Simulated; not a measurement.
Lattice parameter a of some phosphides, arsenides and antimonides, all zinc-blende

Method: PBEsol (plane waves, PAW). References are measured values corrected to a static lattice.

Values in Å.

```tsv
solid	reference	PBEsol	error (%)
zinc-blende BP	4.525	4.520	-0.11
zinc-blende InAs	6.047	6.087	+0.66
zinc-blende AlAs	5.649	5.675	+0.46
zinc-blende AlP	5.451	5.470	+0.35
zinc-blende GaAs	5.64	5.659	+0.34
zinc-blende GaP	5.439	5.438	-0.02
zinc-blende InP	5.858	5.878	+0.34
zinc-blende InSb	6.468	6.519	+0.79
```

Over these 8 solids the mean error is +0.35 %, the mean absolute error 0.38 % (median 0.34 %), and the worst case zinc-blende InSb at +0.79 %; the value is too high in 6 of 8 cases.

All these references are brought to a static lattice.

Spin–orbit coupling is left out, also for the solids with elements from indium on (zinc-blende InAs, zinc-blende InP, zinc-blende InSb); its size isn't shown.

Differences are worked out from the printed values.

Caveats: the gap of the solid is closed in this run (zinc-blende InAs, zinc-blende InSb). The program's density-functional and Hartree–Fock values are scalar-relativistic unless marked +SOC, with PAW data made under PBE.

Not in this set, of the phosphides, arsenides and antimonides with a reference value in our tables and a result at some level: 12 for a reference at room or unstated temperature. These can be a level's best or worst cases. At least 3 more with a reference value are held back for tests. Solids without a released value at any level aren't counted. Layered and molecular crystals are counted apart.

References as tabulated in Mejia-Rodriguez and Trickey (2018), arXiv:1807.09216.
